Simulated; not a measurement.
We consider fcc Ca, described by HSE06 (plane waves, PAW).

Settings: plane-wave cutoff 520 eV, 10×10×10 k mesh, Fermi–Dirac smearing of a width set by the program, scalar-relativistic PAW data made under PBE.

Computed at the level's own relaxed cell.

Elastic tensor (GPa, Voigt notation, ions relaxed):

```
   23.4    14.2    14.2     0.0     0.0     0.0
   14.2    23.4    14.2     0.0     0.0     0.0
   14.2    14.2    23.4     0.0     0.0     0.0
    0.0     0.0     0.0    18.9     0.0     0.0
    0.0     0.0     0.0     0.0    18.9     0.0
    0.0     0.0     0.0     0.0     0.0    18.9
```

Work out the Voigt, Reuss and Hill averages of the bulk and shear moduli, Young's modulus and Poisson's ratio from the printed constants.

K_V = [C11 + C22 + C33 + 2(C12 + C13 + C23)]/9 = [70.2 + 2 × 42.6]/9 = 17.3 GPa. G_V = [70.2 − 42.6 + 3 × 56.7]/15 = 13.2 GPa. From the compliances S = C⁻¹, K_R = 17.3 and G_R = 8.4 GPa. Hill means: K = 17.3, G = 10.8 GPa. E = 9KG/(3K + G) = 27 GPa, ν = (3K − 2G)/(6K + 2G) = 0.24, K/G = 1.60.

Measured, for comparison: elastic constant C44 16 GPa (temperature not stated, no zero-point or thermal correction; as tabulated in Jones et al. (2010), arXiv:1012.0803). Computed (rounded) less measured: elastic constant C44 +18 %.

Note: hybrids on metals are sensitive to the k mesh.

The computed numbers hold no vibrational or temperature effects.
